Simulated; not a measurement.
With r²SCAN in a plane-wave PAW code, Re in the hcp (Mg type) structure (P6_3/mmc) relaxes to a = 2.758 Å, c = 4.461 Å. Re has 12 nearest neighbours from 2.74 Å (anticuboctahedral).

Electronic character: metallic (no gap). Gap from r²SCAN with spin–orbit coupling: none (metallic).

An equation-of-state fit gives a bulk modulus of 388 GPa. The relaxed-ion elastic constants in GPa are C11 = 636, C12 = 294, C13 = 235, C33 = 695, C44 = 164. The elastic constants imply a Debye temperature near 395 K. The highest mode at Γ lies at 3.51 THz.

Measured, for comparison: V (Å³/atom) 14.62 [static lattice; 0 K; as given in K. Lejaeghere, V. Van Speybroeck, G. Van Oost et al., Critical reviews in solid state and materials sciences (2013), arXiv:1204.2733] against 14.70; B₀ (GPa) 369 [static lattice; 0 K; as given in Vázquez-Parga, Fernández-Martínez, Viñes, J. Chem. Theory Comput. (2023), doi:10.1021/acs.jctc.3c00612] against 388; C11 (GPa) 616 [temperature not stated; as given in Michael J. Mehl, Dimitrios A. Papaconstantopoulos, Physical review. B, Condensed matter (1996), arXiv:mtrl-th/9602003] against 636. The calculation is for a static lattice.

The cell was relaxed with r²SCAN under the symmetry of its start; of distortions, only those at the zone centre were tested. The run is not spin-polarised. As this level gives no gap, shear constants depend on the k-mesh and smearing (Fermi–Dirac, 0.1 eV here). As this level gives no gap, phonon frequencies hold no LO–TO term and depend on the k-mesh and smearing (Fermi–Dirac, 0.1 eV here). Axis ratios of metals converge slowly with the k-mesh, so a and c are less sure than the volume. Scalar-relativistic: spin–orbit coupling is off unless named, which matters more the heavier the elements.

Potentials: the earlier of the program's two PAW sets. The files were generated under PBE; for other functionals the program regenerates the frozen cores, and for LDA and PBEsol the local potential too.
